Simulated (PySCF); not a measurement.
# H2Mg (MgH2) at 6 levels

Aim: a comparison of 6 runs (M06-2X/ccECP-cc-pVDZ, UPBE0/ccECP-cc-pVDZ, r2SCAN/ccECP-cc-pVDZ, CCSDT(Q)/ccECP-cc-pVDZ, NEVPT2(4,6)/ccECP-cc-pVDZ, CISD/ccECP-cc-pVDZ) of H2Mg (MgH2). The job is set up through a Python script.

Program for the calculation: PySCF 2.14.0.

## 1. The molecule

The species is H2Mg (3 atoms), typed as a singlet with charge 0. SMILES: `[H][Mg][H]`. The shape was changed from the relaxed one by the stated rule. At this shape the atoms don't form one bonded unit as the SMILES string has it.

Bond lengths: Mg1–H2 1.630 Å.

## 2. The energy at M06-2X/ccECP-cc-pVDZ (core potential) (run 1)

geometry.xyz

```xyz
3

Mg    -0.018386    -0.024408     1.960157
H     -0.036966    -0.046588     3.589917
H      0.016880     0.021220    -1.631680
```

input.py

```python
from pyscf import gto, dft

mol = gto.Mole()
mol.atom = 'geometry.xyz'
mol.max_memory = 1860
mol.basis = 'ccecp-cc-pvdz'
mol.ecp = 'ccecp'
mol.verbose = 4
mol.build()

calc0 = dft.RKS(mol)
calc0.xc = 'm06-2x'
calc0.conv_tol = 1e-10
calc0.grids.level = 5
calc0.kernel()
if not calc0.converged:
    calc0 = calc0.newton().run(calc0.mo_coeff, calc0.mo_occ)

energy = calc0.e_tot
print('Final energy', energy)
```

Started as:

```bash
$ OMP_NUM_THREADS=1 python input.py
```

Log:

```text
PySCF version 2.14.0

[INPUT] num. atoms = 3
[INPUT] num. electrons = 4
[INPUT] charge = 0
[INPUT] spin (= nelec alpha-beta = 2S) = 0
[INPUT] symmetry False subgroup None
[INPUT] Mole.unit = angstrom
[INPUT] Symbol           X                Y                Z      unit          X                Y                Z       unit  Magmom
[INPUT]  1 Mg    -0.018386000000  -0.024408000000   1.960157000000 AA   -0.034744504526  -0.046124435248   3.704159891149 Bohr   0.0
[INPUT]  2 H     -0.036966000000  -0.046588000000   3.589917000000 AA   -0.069855615921  -0.088038560691   6.783959939920 Bohr   0.0
[INPUT]  3 H      0.016880000000   0.021220000000  -1.631680000000 AA    0.031898576983   0.040099988363  -3.083428322930 Bohr   0.0

nuclear repulsion = 1.04523800178963
number of shells = 11
number of NR pGTOs = 73
number of NR cGTOs = 23
basis = ccecp-cc-pvdz
ecp = ccecp

******** <class 'pyscf.dft.rks.RKS'> ********
method = RKS
initial guess = minao
damping factor = 0
level_shift factor = 0
DIIS = <class 'pyscf.scf.diis.CDIIS'>
diis_start_cycle = 1
diis_space = 8
diis_damp = 0
SCF conv_tol = 1e-10
SCF conv_tol_grad = None
SCF max_cycles = 50
direct_scf = True
direct_scf_tol = 1e-13
XC library pyscf.dft.libxc version 7.0.0
    S. Lehtola, C. Steigemann, M. J.T. Oliveira, and M. A.L. Marques.,  SoftwareX 7, 1–5 (2018)
XC functionals = m06-2x
    Y. Zhao and D. G. Truhlar.,  Theor. Chem. Acc. 120, 215 (2008)
    Y. Zhao and D. G. Truhlar.,  Theor. Chem. Acc. 120, 215 (2008)
radial grids:
    Treutler-Ahlrichs [JCP 102, 346 (1995); DOI:10.1063/1.469408] (M4) radial grids

becke partition: Becke, JCP 88, 2547 (1988); DOI:10.1063/1.454033
pruning grids: <function nwchem_prune>
grids dens level: 5
symmetrized grids: False
atomic radii adjust function: <function treutler_atomic_radii_adjust>
small_rho_cutoff = 0
Set gradient conv threshold to 1e-05
Initial guess from minao.
tot grids = 88728
init E= -1.68017165318437
  HOMO = -0.205009367331961  LUMO = -0.108612697306112  gap/eV = 2.62309
cycle= 1 E= -1.78070187142906  delta_E= -0.101  |g|= 0.221  |ddm|= 2.02
  HOMO = -0.163166686017308  LUMO = -0.0712541533700542  gap/eV = 2.50107
cycle= 2 E= -1.65267180860445  delta_E= 0.128  |g|= 0.315  |ddm|= 1.92
  HOMO = -0.210966916927666  LUMO = -0.0930064160722512  gap/eV = 3.20987
cycle= 3 E= -1.84762284199042  delta_E= -0.195  |g|= 0.0571  |ddm|= 1.49
  HOMO = -0.230338888902044  LUMO = -0.0852684158292953  gap/eV = 3.94757
cycle= 4 E= -1.85094013502936  delta_E= -0.00332  |g|= 0.0234  |ddm|= 0.117
  HOMO = -0.226048622685006  LUMO = -0.0812343740249479  gap/eV = 3.94060
cycle= 5 E= -1.85144692861628  delta_E= -0.000507  |g|= 0.00844  |ddm|= 0.0458
  HOMO = -0.224322395011603  LUMO = -0.0812340867782513  gap/eV = 3.89363
cycle= 6 E= -1.851518027287  delta_E= -7.11e-05  |g|= 0.00141  |ddm|= 0.0203
  HOMO = -0.224211879320426  LUMO = -0.0810063329717028  gap/eV = 3.89682
cycle= 7 E= -1.8515201125584  delta_E= -2.09e-06  |g|= 0.000149  |ddm|= 0.00446
  HOMO = -0.224202475655489  LUMO = -0.0809933143078579  gap/eV = 3.89692
cycle= 8 E= -1.85152012575231  delta_E= -1.32e-08  |g|= 6.78e-05  |ddm|= 0.000569
  HOMO = -0.224215852096281  LUMO = -0.0810011184905549  gap/eV = 3.89707
cycle= 9 E= -1.85152013053273  delta_E= -4.78e-09  |g|= 1.15e-06  |ddm|= 0.000213
  HOMO = -0.224215694676223  LUMO = -0.0810016246527563  gap/eV = 3.89705
cycle= 10 E= -1.85152013053466  delta_E= -1.93e-12  |g|= 1.76e-07  |ddm|= 1.01e-05
  HOMO = -0.224215601000279  LUMO = -0.0810016133049688  gap/eV = 3.89705
Extra cycle  E= -1.85152013053465  delta_E= 5.77e-15  |g|= 2.03e-07  |ddm|= 1.03e-06
converged SCF energy = -1.85152013053465
Final energy -1.8515201305346507
```

Wall time 2.1 s (1 thread of Arm Neoverse V2, shared host); peak memory 0.19 GiB.

## 3. A single-point energy at UPBE0/ccECP-cc-pVDZ (core potential) (run 2)

input.py

```python
from pyscf import gto, dft

system = gto.M(
    atom='''
Mg    -0.034745    -0.046124     3.704160
H     -0.069856    -0.088039     6.783960
H      0.031899     0.040100    -3.083428
''',
    ecp='ccecp',
    verbose=3,
    unit='bohr',
    max_memory=1860,
    basis='ccecp-cc-pvdz',
)

mf = dft.UKS(system, xc='pbe0')
mf.conv_tol = 1e-10
mf.grids.level = 5
mf.kernel()
if not mf.converged:
    mf = mf.newton().run(mf.mo_coeff, mf.mo_occ)
for _ in range(3):
    mo, _, stable, _ = mf.stability(return_status=True)
    if stable:
        break
    mf.kernel(mf.make_rdm1(mo, mf.mo_occ))

etot = mf.e_tot
print('Final energy', etot)
```

Started as:

```bash
$ OMP_NUM_THREADS=1 python input.py
```

Log:

```text
converged SCF energy = -1.86436579904545  <S^2> = 2.9835334e-10  2S+1 = 1
<class 'pyscf.dft.uks.UKS'> wavefunction has an internal instability
converged SCF energy = -1.88101663336297  <S^2> = 0.77972678  2S+1 = 2.0295091
<class 'pyscf.dft.uks.UKS'> wavefunction is stable in the internal stability analysis
Final energy -1.8810166333629703
```

Wall time 9.6 s (1 thread of Arm Neoverse V2, shared host); peak memory 0.3 GiB.

## 4. The energy at r2SCAN/ccECP-cc-pVDZ (core potential) (run 3)

job.py

```python
from pyscf import gto, dft

system = gto.M(
    atom=[
    ('Mg', (-0.018386, -0.024408, 1.960157)),
    ('H', (-0.036966, -0.046588, 3.589917)),
    ('H', (0.016880, 0.021220, -1.631680)),
],
    ecp={'Mg': 'ccecp', 'H': 'ccecp'},
    max_memory=1860,
    basis='ccecp-cc-pvdz',
    verbose=3,
)

myscf = dft.RKS(system)
myscf.xc = 'r2scan'
myscf.grids.level = 5
myscf.conv_tol = 1e-10
myscf.kernel()
if not myscf.converged:
    myscf = myscf.newton().run(myscf.mo_coeff, myscf.mo_occ)

e_final = myscf.e_tot
print('E(%s) = %.9f' % ('R2SCAN', e_final))
```

Started as:

```bash
$ OMP_NUM_THREADS=1 python job.py
```

Log:

```text
converged SCF energy = -1.87018663208013
E(R2SCAN) = -1.870186632
```

Wall time 3.3 s (1 thread of Arm Neoverse V2, shared host); peak memory 0.19 GiB.

Runs 4 to 5 aren't shown in full; the table further down has their settings and results.

## 5. A single-point energy at CISD/ccECP-cc-pVDZ (core potential) (run 6)

Changes to geometry.xyz since step 2:

```diff
@@ -1,3 +1,3 @@
 3
-
+H2Mg
 Mg    -0.018386    -0.024408     1.960157
```

run.py

```python
from pyscf import gto, ci

mol = gto.M(
    atom='geometry.xyz',
    verbose=3,
    ecp={'Mg': 'ccecp', 'H': 'ccecp'},
    max_memory=1860,
    basis='ccecp-cc-pvdz',
)

mf = mol.RHF()
mf.conv_tol = 1e-10
mf.kernel()
if not mf.converged:
    mf = mf.newton().run(mf.mo_coeff, mf.mo_occ)

cisd = ci.CISD(mf)
cisd.kernel()
e_final = cisd.e_tot
print('Final energy', e_final)
```

Started as:

```bash
$ OMP_NUM_THREADS=1 python run.py
```

Log:

```text
converged SCF energy = -1.77193228882095
E(RCISD) = -1.862983611104404  E_corr = -0.09105132228345175
Final energy -1.862983611104404
```

Run time: 0.64 s. Hardware: 1 thread of Arm Neoverse V2, shared host; peak memory 0.13 GiB.

## 6. The series

```csv
run,level,follow instability,integration grid,frozen core orbitals,energy (Eh),dipole moment (D) of the reference,HOMO energy (eV),LUMO energy (eV),wall time
1,M06-2X/ccECP-cc-pVDZ (core potential),–,5,–,-1.851520,3.91,-6.10,-2.20,2.1 s
2,UPBE0/ccECP-cc-pVDZ (core potential),yes,5,–,-1.881017,0.62,-5.16,-1.93,9.6 s
3,r2SCAN/ccECP-cc-pVDZ (core potential),–,5,–,-1.870187,3.68,-4.87,-3.39,3.3 s
4,CCSDT(Q)/ccECP-cc-pVDZ (core potential),–,–,0,-1.872427,4.79,-7.08,-0.56,1.2 s
5,"NEVPT2(4,6)/ccECP-cc-pVDZ (core potential)",–,–,0,-1.867849,4.79,-7.08,-0.56,1.4 s
6,CISD/ccECP-cc-pVDZ (core potential),–,–,0,-1.862984,4.79,-7.08,-0.56,0.64 s
```

## 7. Summary of results

| quantity | value |
| --- | --- |
| run 6: total energy | -1.86298 Eh |
| run 6: dipole moment (Hartree–Fock density) | 4.79 D |
| run 6: HOMO energy (Hartree–Fock orbitals) | -7.08 eV |
| run 6: LUMO energy (Hartree–Fock orbitals) | -0.56 eV |
| run 6: HOMO–LUMO gap (Hartree–Fock orbitals) | 6.52 eV |
| run 6: correlation energy | -91.1 mEh |

**Reading.** Among the runs that give it from their own density at one geometry, the dipole moment runs from 0.62 D (UPBE0/ccECP-cc-pVDZ) to 3.91 D (M06-2X/ccECP-cc-pVDZ). Among the runs that give it from their own density at one geometry, the HOMO–LUMO gap runs from 1.48 eV (r2SCAN/ccECP-cc-pVDZ) to 3.90 eV (M06-2X/ccECP-cc-pVDZ). Totals of different functionals can't be ranked against each other. Spin contamination: run 2 ⟨S²⟩ = 0.78. All runs together took 18 s, the longest 9.6 s.
